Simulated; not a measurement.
# HSF (singlet): the correlation ladder at a displaced geometry (v1), cc-pVDZ

How much of the correlation energy of HSF (singlet) does each wave-function method recover here?

Method: cc-pVDZ, core rule «outside noble gas», up to 6 orbitals frozen; program: unnamed code, Gaussian basis.

Plan: UHF; CCSD(T) on RHF; BCCD(T) on RHF; CISD; CCSDT(Q) on RHF.

26 further runs of the same task are left out: 13 for a known fault of the program, 7 that didn't finish, 6 set aside as unsound or not needed.

### 1 The geometry

The geometry is a PBE0/def2-TZVP stationary point (not a proven minimum) with its atoms shifted at random (size 0.040 Å).

3 atoms, charge 0, spin multiplicity 1.

Atoms are counted from 1 here; the program's logs count them from 0.

Bond lengths: F1–S2 1.628 Å, S2–H3 1.414 Å. Angles: F1–S2–H3 96.8°.

In the tables R marks a restricted determinant and U an unrestricted one; energies count from the table's Hartree-Fock row.

### 2 UHF

The input, in.yaml:

```yaml
crystal:
  periodic: [false, false, false]
  atoms:
    - {symbol: F, position_ang: [-0.000399, 0.052185, 1.036489]}
    - {symbol: S, position_ang: [-0.001232, -0.072222, -0.587046]}
    - {symbol: H, position_ang: [0.046732, 1.313926, -0.861162]}
basis:
  gaussian: {orbitals: cc-pVDZ}
magnetization: {spin_polarized: true, initial_magnetization: 0}
hamiltonian: {xc: hf}
output: {orbitals: {seedname: orbitals}}
```

Command:

```sh
dft run in.yaml --threads 1 --pin off --events-out ev --progress --plain --max-ram 2393MiB
```

What it wrote:

```text
Functional definition: HF
  name "HF"
  cite "Fock, Z. Phys. 61, 126 (1930) doi:10.1007/BF01340294"
  parent pbe
  exchange = exact_x
  correlation = 0
366 factors; integrals over basis functions are off by at most 1.3e-3 eV
mean field evaluation 1: about -13536.8881 eV, gradient 1.4e1 eV
mean field evaluation 2: about -13536.9213 eV, gradient 1.4e1 eV
mean field evaluation 4: about -13537.7372 eV, gradient 1.4e0 eV
mean field evaluation 8: about -13537.7492 eV, gradient 2.0e-3 eV
mean field -13537.74922958 eV, -497.5031079712 hartree, gradient 3.4e-5 eV, S^2 0.000000; 0 other end points of the search recorded, 0 dependent functions left out
reference -13537.74922958 eV, -497.5031079712 hartree; 13, 13 occupied and 24, 24 virtual orbitals, 366 factors
Total energy: -13537.74922958 eV, -497.5031079712 hartree
```

Wall time 0.74 s (1 thread of Arm Neoverse V1, shared host).

From the report: ⟨S²⟩ of the determinant 0.000 (pure singlet: 0.00).

The unrestricted search falls back on the restricted solution.

### 3 CCSD(T) on RHF

Changes to in.yaml since step 2:

```diff
@@ -8,4 +8,3 @@
   gaussian: {orbitals: cc-pVDZ}
-magnetization: {spin_polarized: true, initial_magnetization: 0}
-hamiltonian: {xc: hf}
-output: {orbitals: {seedname: orbitals}}
+magnetization: {spin_polarized: false}
+correlation: {method: ccsd_t, electrons: outside_noble_gas}
```

Launched as before.

What it wrote, shortened:

```text
Functional definition: HF
  name "HF"
  cite "Fock, Z. Phys. 61, 126 (1930) doi:10.1007/BF01340294"
  parent pbe
[...]
366 factors; integrals over basis functions are off by at most 1.3e-3 eV
[...]
mean field -13537.74922958 eV, -497.5031079712 hartree, gradient 3.4e-6 eV, S^2 0.000000; 0 other end points of the search recorded, 0 dependent functions left out
6 core orbitals not correlated: weight in the atoms' cores, before any rotation towards them, 1.000 or more for the frozen orbitals, at most 0.000 for the correlated occupied ones
reference -13537.74922958 eV, -497.5031079712 hartree; 7, 7 occupied and 24, 24 virtual orbitals, 366 factors
second order -8.72264392 eV of doubles, -0.00000000 eV of singles
cycle   1  -9.00766481 eV  change   -2.9e-1 eV  update   6.9e-2
[...]
cycle  10  -9.29872841 eV  change    6.2e-6 eV  update   7.1e-6
perturbative correction -0.18522722 eV, -0.0068069748 hartree
Total energy: -13547.23318521 eV, -497.8516369120 hartree
```

Wall time 0.33 s (1 thread of Arm Neoverse V1, shared host).

From the report: correlation -9.4840 eV; T1 0.012; largest double amplitude 0.05.

### 4 BCCD(T) on RHF

Changes to in.yaml since step 3:

```diff
@@ -9,2 +9,2 @@
 magnetization: {spin_polarized: false}
-correlation: {method: ccsd_t, electrons: outside_noble_gas}
+correlation: {method: bccd_t, electrons: outside_noble_gas}
```

Launched as before.

What it wrote, shortened:

```text
Functional definition: HF
  name "HF"
  cite "Fock, Z. Phys. 61, 126 (1930) doi:10.1007/BF01340294"
  parent pbe
[...]
366 factors; integrals over basis functions are off by at most 1.3e-3 eV
[...]
mean field -13537.74922958 eV, -497.5031079712 hartree, gradient 3.4e-6 eV, S^2 0.000000; 0 other end points of the search recorded, 0 dependent functions left out
6 core orbitals not correlated: weight in the atoms' cores, before any rotation towards them, 1.000 or more for the frozen orbitals, at most 0.000 for the correlated occupied ones
reference -13537.74922958 eV, -497.5031079712 hartree; 7, 7 occupied and 24, 24 virtual orbitals, 366 factors
second order -8.72264392 eV of doubles, -0.00000000 eV of singles
cycle   1  -9.00824147 eV  change   -2.9e-1 eV  update   6.9e-2
[...]
cycle  10  -9.28312540 eV  change    2.1e-6 eV  update   7.2e-6
perturbative correction -0.20280665 eV, -0.0074530071 hartree
Total energy: -13547.23516164 eV, -497.8517095445 hartree
```

It took 0.45 s on 1 thread of Arm Neoverse V1, shared host.

From the report: correlation -9.4859 eV; largest double amplitude 0.05.

### 5 CISD

Changes to in.yaml since step 4:

```diff
@@ -8,3 +8,2 @@
   gaussian: {orbitals: cc-pVDZ}
-magnetization: {spin_polarized: false}
-correlation: {method: bccd_t, electrons: outside_noble_gas}
+correlation: {active_space: {ras: {orbitals: [7, 0, 24], electrons: 14, max_holes: 2, max_particles: 2}, fixed_orbitals: true}}
```

Same command.

What it wrote:

```text
Functional definition: HF
  name "HF"
  cite "Fock, Z. Phys. 61, 126 (1930) doi:10.1007/BF01340294"
  parent pbe
  exchange = exact_x
  correlation = 0
366 factors; integrals over basis functions are off by at most 1.3e-3 eV
mean field evaluation 1: about -13536.9174 eV, gradient 2.0e1 eV
mean field evaluation 2: about -13536.9219 eV, gradient 2.0e1 eV
mean field evaluation 4: about -13537.7388 eV, gradient 2.0e0 eV
mean field evaluation 8: about -13537.7492 eV, gradient 4.0e-5 eV
mean field -13537.74922958 eV, -497.5031079712 hartree, gradient 3.4e-6 eV, S^2 0.000000; 0 other end points of the search recorded, 0 dependent functions left out
reference -13537.74922958 eV, -497.5031079712 hartree; 13, 13 occupied and 24, 24 virtual orbitals, 366 factors
state -13546.33390314 eV, -497.8185889056 hartree
Total energy: -13546.33390314 eV, -497.8185889056 hartree
```

Run time: 0.75 s. Hardware: 1 thread of Arm Neoverse V1, shared host.

From the report: 20,595 determinants.

### 6 CCSDT(Q) on RHF

Changes to in.yaml since step 5:

```diff
@@ -8,2 +8,3 @@
   gaussian: {orbitals: cc-pVDZ}
-correlation: {active_space: {ras: {orbitals: [7, 0, 24], electrons: 14, max_holes: 2, max_particles: 2}, fixed_orbitals: true}}
+magnetization: {spin_polarized: false}
+correlation: {method: ccsdt_q, electrons: outside_noble_gas}
```

The command is unchanged.

What it wrote, shortened:

```text
Functional definition: HF
  name "HF"
  cite "Fock, Z. Phys. 61, 126 (1930) doi:10.1007/BF01340294"
  parent pbe
[...]
663 factors; integrals over basis functions are off by at most 2.5e-7 eV
[...]
mean field -13537.74937139 eV, -497.5031131825 hartree, gradient 4.0e-6 eV, S^2 0.000000; 0 other end points of the search recorded, 0 dependent functions left out
6 core orbitals not correlated: weight in the atoms' cores, before any rotation towards them, 1.000 or more for the frozen orbitals, at most 0.000 for the correlated occupied ones
reference -13537.74937139 eV, -497.5031131825 hartree; 7, 7 occupied and 24, 24 virtual orbitals, 663 factors
second order -8.72271542 eV of doubles, -0.00000000 eV of singles
cycle   1  -9.00771394 eV  change   -2.8e-1 eV  update   7.7e-2
[...]
cycle  15  -9.49819501 eV  change    6.1e-7 eV  update   1.1e-6
perturbative correction -0.02205084 eV, -0.0008103536 hartree
Total energy: -13547.26961724 eV, -497.8529757645 hartree
```

It took 4.7 s on 1 thread of Arm Neoverse V1, shared host.

From the report: correlation -9.5202 eV; T1 0.011; largest double amplitude 0.05.

### 7 All levels against the top one

The yardstick is RCCSDT(Q), where the cluster series has nearly closed. Rows without a time come out of other runs: HF, MP2 and CCSD of CCSD(T), CCSDT of CCSDT(Q).

Differences are taken before rounding.

```csv
method,energy from the lowest RHF (meV),from RCCSDT(Q) (meV),time
RHF,0.0,+9520.4,
RMP2,-8722.6,+797.7,
CISD,-8584.7,+935.7,0.75 s
RCCSD,-9298.7,+221.7,
RCCSD(T),-9484.0,+36.4,0.33 s
BCCD(T),-9485.9,+34.5,0.45 s
RCCSDT,-9498.3,+22.1,
RCCSDT(Q),-9520.4,0,4.7 s
```

### 8 What came out

```
                         quantity                      value
   RCCSDT(Q) below the RHF energy                 -9.5204 eV
              RMP2 from RCCSDT(Q)                 +797.7 meV
             RCCSD from RCCSDT(Q)                 +221.7 meV
          RCCSD(T) from RCCSDT(Q)                  +36.4 meV
levels within 1 kcal/mol (43 meV)  RCCSD(T), BCCD(T), RCCSDT
                    T1 diagnostic                      0.012
```

What this shows: RCCSD(T) misses by +36.4 meV, 0.4 % of the correlation energy. These misses are within one basis, not against nature.
